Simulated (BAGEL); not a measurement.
**singlet OH+, step by step**

We compute a single-point energy (singlet OH+, HF/def2-TZVP), then the energy (doublet OH, NEVPT2(3,3)/def2-TZVP), then a single-point energy (doublet OH, CASPT2(3,3)/def2-TZVP) of HO. 

Program for the calculation: BAGEL 1.2.2.

1 further run of the same task is left out (set aside as unsound or not needed).

**Experimental background.**

The best established values for the free radical concern the A ²Σ⁺–X ²Π transition. Comb-referenced laser-induced fluorescence on a cold molecular beam puts the v = 0 origin of A at 971954529.2 MHz for ¹⁶OH and at 973940524.8 MHz for ¹⁶OD, the latter with errors of 0.021 and 0.062 MHz [1]. These are origins of an effective Hamiltonian written in N². The stretch is softer in A than in X, so zero-point energy lowers the origin by roughly 280 cm⁻¹ in OH and 200 cm⁻¹ in OD relative to the difference between the potential minima.

For OD, a fit to earlier term values gives 32528.873 cm⁻¹, counted from the lowest X level [2]. This is about 42 cm⁻¹ above the beam value because the zero of energy differs.

The rotational constants of A (v = 0) are 508601.5809 ± 0.0053 MHz for OH and 271124.841 ± 0.013 MHz for OD [1]. For X (v = 0), a global fit from earlier work gives 555661.4693 and 296158.6891 MHz [1], while another set based on earlier data has 18.5504 and 9.8831 cm⁻¹ [2]. The two OH values differ by about 0.016 cm⁻¹, probably through the form of the Hamiltonian. The spin-orbit constant of X in OH, also from earlier data, is −139.0746 cm⁻¹ [2].

Hyperfine constants of A (v = 0) come from fits that join the beam lines to earlier splittings. For the proton, b_F is 772.077 ± 0.026 MHz and c is 161.732 ± 0.068 MHz; for the deuteron they are 118.468 ± 0.020 and 24.863 ± 0.056 MHz, with eQq₀ = 0.277 ± 0.026 MHz [1]. The ratios of H to D, near 6.5, are those expected from the nuclear moments.

The D ²Σ⁻ state was measured by vacuum-ultraviolet Fourier-transform absorption in discharges through water vapour and helium. Counted from the lowest X level, its v = 0 and v = 1 origins are 81798.3457 ± 0.0084 and 84361.745 ± 0.033 cm⁻¹ in OH, and 81904.8700 ± 0.0092 and 83813.5024 ± 0.0059 cm⁻¹ in OD [2]. The vibrational intervals are thus 2563.40 and 1908.63 cm⁻¹. In OD, B is 8.22893 ± 0.00045 cm⁻¹ for v = 0 and 8.0568 ± 0.0059 cm⁻¹ for v = 1 [2].

Matrix values are less direct. The OH stretch lies at 3548.5 cm⁻¹ in irradiated, carbon-doped solid argon at 10 K [4]. A harmonic frequency for the free radical should be roughly 190 cm⁻¹ higher, mostly through anharmonicity, with some 20 cm⁻¹ due to the matrix. In solid neon at 7 K, OH from photolysed trace water shows sharp lines at 308 and 283 nm [3], which match the 0–0 and 1–0 bands of A–X.

The most doubtful value for structural comparison is B = 15.201 ± 0.014 cm⁻¹ for D (v = 0) in OH, a locally perturbed level fitted with higher-order terms [2]. It is about two per cent below what mass scaling from OD gives.

Sources

[1] "Precision spectra of $A\, ^2\Sigma^+,v'=0 \leftarrow X\, ^2\Pi_{3/2},v''=0,J''=3/2$ transitions in $^{16}$OH and $^{16}$OD" (2018, arXiv:1805.10194)
[2] "High-resolution one-photon absorption spectroscopy of the $D\,{}^2\Sigma^- \leftarrow X\,{}^2\Pi$ system of radical OH and OD" (2017, arXiv:1709.02509)
[3] "Can neutral and ionized PAHs be carriers of the UV extinction bump and the diffuse interstellar bands?" (2011, arXiv:1108.2972)
[4] "Laboratory experiments on the low temperature formation of carbonaceous grains in the ISM" (2017, arXiv:1710.08445)

This is context; the session makes no direct comparison.

**1. The molecule**

OH+: 2 atoms, total charge +1, spin state singlet. As SMILES of the parent species, `[OH]`. Geometry: relaxed at PBE0-D4/def2-TZVP. That shape belongs to the parent species and isn't relaxed for this state.

Bond lengths: O1–H2 0.973 Å.

**2. A single-point energy at HF/def2-TZVP (density fitting with svp-jkfit) (run 1)**

File input.json:

```json
{ "bagel": [

{
  "title": "molecule",
  "basis": "def2-tzvp.json",
  "df_basis": "svp-jkfit",
  "angstrom": false,
  "geometry": [
    { "atom": "O", "xyz": [     0.78594654,    -0.25163215,     0.40546531 ] },
    { "atom": "H", "xyz": [    -0.78589930,     0.25161703,    -0.40544074 ] }
  ]
},

{ "title": "hf", "charge": 1 },

{ "title": "print", "file": "orbitals.molden", "orbitals": true }

]}
```

The basis set def2-TZVP is read from a file made from the Basis Set Exchange's data (not shown).

The run is started by

```sh
$ BAGEL_NUM_THREADS=1 BAGEL input.json > input.out
```

Standard output:

```text
* using 1 threads per process

  ===============================================================
  ===============================================================

  *** Geometry ***

  { "atom" : "O", "xyz" : [      0.785947,     -0.251632,      0.405465 ] },
  { "atom" : "H", "xyz" : [     -0.785899,      0.251617,     -0.405441 ] },

  Number of auxiliary basis functions:       95

  Since a DF basis is specified, we compute 2- and 3-index integrals:
    o Being stored without compression. Storage requirement is 0.001 GB

  Number of basis functions:       37
  Number of electrons      :        9

    * METHOD: MOLECULE                             0.01

  *** RHF ***

  === Nuclear Repulsion ===
     4.3504432928

      * DIIS with orbital gradients will be used.

  === RHF iteration (def2-tzvp.json) ===
      0        -74.83900463          0.01993286           0.00
      1        -74.86569860          0.00415127           0.00
      2        -74.86687436          0.00096971           0.00
      3        -74.86695768          0.00021348           0.00
      4        -74.86696102          0.00003086           0.00
      5        -74.86696112          0.00000553           0.00
      6        -74.86696112          0.00000096           0.00
      7        -74.86696112          0.00000004           0.00
      8        -74.86696112          0.00000001           0.00
      9        -74.86696112          0.00000000           0.00
    * SCF iteration converged.

    * Permanent dipole moment:
           (    0.682192,    -0.218414,     0.351939) a.u.

    * METHOD: HF                                   0.03

    * METHOD: PRINT                                0.00

  ===============================================================
```

Run time: 0.18 s. Hardware: 1 thread of Arm Neoverse V1, shared host.

**3. Doublet neutral OH: a single-point energy at NEVPT2(3,3)/def2-TZVP (density fitting with svp-jkfit) (run 2)**

File nevpt2.json:

```json
{ "bagel" : [

{
  "title" : "molecule",
  "basis" : "def2-tzvp.json",
  "df_basis" : "svp-jkfit",
  "angstrom" : false,
  "geometry" : [
    { "atom" : "O", "xyz" : [  0.78594654, -0.25163215,  0.40546531 ] },
    { "atom" : "H", "xyz" : [ -0.78589930,  0.25161703, -0.40544074 ] }
  ]
},
{ "title" : "hf", "charge" : 1 },
{ "title" : "casscf", "nstate" : 1, "nact" : 3, "nclosed" : 3, "nspin" : 1, "active" : [2, 5, 6], "maxiter" : 200, "natocc" : true },
{
  "title" : "nevpt2",
  "nstate" : 1,
  "nact" : 3,
  "nclosed" : 3,
  "nspin" : 1,
  "active" : [2, 5, 6],
  "maxiter" : 200,
  "natocc" : true,
  "ncore" : 1
},
{ "title" : "print", "file" : "orbitals.molden", "orbitals" : true }

]}
```

The basis set def2-TZVP is read from a file made from the Basis Set Exchange's data (not shown).

The run is started by

```sh
$ BAGEL_NUM_THREADS=1 BAGEL nevpt2.json > nevpt2.out
```

Standard output:

```text
* using 1 threads per process

  ===============================================================
  ===============================================================

  *** Geometry ***

  { "atom" : "O", "xyz" : [      0.785947,     -0.251632,      0.405465 ] },
  { "atom" : "H", "xyz" : [     -0.785899,      0.251617,     -0.405441 ] },

  Number of auxiliary basis functions:       95

  Since a DF basis is specified, we compute 2- and 3-index integrals:
    o Being stored without compression. Storage requirement is 0.001 GB

[... 18 lines left out ...]
    * SCF iteration converged.
[... 1 line left out ...]
    * Permanent dipole moment:
[... 28 lines left out ...]
    * Second-order optimization converged. *
[... 10 lines left out ...]
     * ci vector, state   0, <S^2> = 0.7500
[... 3 lines left out ...]
    * METHOD: CASSCF                               0.14

    * freezing 1 orbital

  === DF-NEVPT2 calculation ===

    * 3-index integral transformation done
    * assembly done

      NEVPT2 correlation energy:   -0.1783060120      0.01

          (+0)     -0.0528062835
          (+0)'    -0.0372386653
          (+1)     -0.0088831543
          (+1)'    -0.0003477777
          (+2)     -0.0004161679
          (-1)     -0.0539919763
          (-1)'    -0.0082197643
          (-2)     -0.0164022226

      NEVPT2 total energy:        -75.6192410703

    * METHOD: NEVPT2                               0.01

    * METHOD: PRINT                                0.00

  ===============================================================
```

Wall time 0.32 s (1 thread of Arm Neoverse V1, shared host).

**4. Doublet neutral OH: the energy at CASPT2(3,3)/def2-TZVP (density fitting with svp-jkfit) (run 3)**

File caspt2.json:

```json
{ "bagel" : [

{
  "title" : "molecule",
  "basis" : "def2-tzvp.json",
  "df_basis" : "svp-jkfit",
  "angstrom" : "false",
  "geometry" : [
    { "atom" : "O", "xyz" : [     0.78594654,    -0.25163215,     0.40546531 ] },
    { "atom" : "H", "xyz" : [    -0.78589930,     0.25161703,    -0.40544074 ] }
  ]
},

{
  "title" : "hf",
  "charge" : 1
},

{
  "title" : "casscf",
  "nstate" : 1,
  "nact" : 3,
  "nclosed" : 3,
  "nspin" : 1,
  "active" : [2, 5, 6],
  "maxiter" : 200,
  "natocc" : "true"
},

{
  "title" : "print",
  "file" : "orbitals.molden",
  "orbitals" : "true"
},

{
  "title" : "smith",
  "method" : "caspt2",
  "ms" : "true",
  "xms" : "true",
  "sssr" : "true",
  "shift" : 0.2,
  "shift_imag" : "true",
  "ncore" : 1
}

]}
```

The basis set def2-TZVP is read from a file made from the Basis Set Exchange's data (not shown).

The run is started by

```sh
$ BAGEL_NUM_THREADS=1 BAGEL caspt2.json > caspt2.out
```

Standard output:

```text
* using 1 threads per process

  ===============================================================
  ===============================================================

  *** Geometry ***

  { "atom" : "O", "xyz" : [      0.785947,     -0.251632,      0.405465 ] },
  { "atom" : "H", "xyz" : [     -0.785899,      0.251617,     -0.405441 ] },

  Number of auxiliary basis functions:       95

  Since a DF basis is specified, we compute 2- and 3-index integrals:
    o Being stored without compression. Storage requirement is 0.001 GB

[... 20 lines left out ...]
    * Permanent dipole moment:
[... 39 lines left out ...]
     * ci vector, state   0, <S^2> = 0.7500
[... 21 lines left out ...]
       #      aibj      arbs      arbi      airj      risj      airs      arst      rist         Etot      error   time
[... 8 lines left out ...]
      ------------------------------------------------------------------------------------------------------------------

    * CASPT2 energy : state  0      -75.6249522627
        w/o shift correction        -75.6244826285
        reference weight              0.9603818619

    * METHOD: SMITH                                0.10

  ===============================================================
```

It took 0.4 s on 1 thread of Arm Neoverse V1, shared host.

**5. What came out**

| quantity | value |
| --- | --- |
| run 1, HF/def2-TZVP: total energy | -74.86696 Eh |
| run 1, HF/def2-TZVP: HOMO energy | -29.62 eV |
| run 1, HF/def2-TZVP: LUMO energy | -12.84 eV |
| run 1, HF/def2-TZVP: HOMO–LUMO gap | 16.78 eV |
| doublet neutral OH, run 2: total energy | -75.61924 Eh |
| doublet neutral OH, run 3: total energy | -75.62495 Eh |
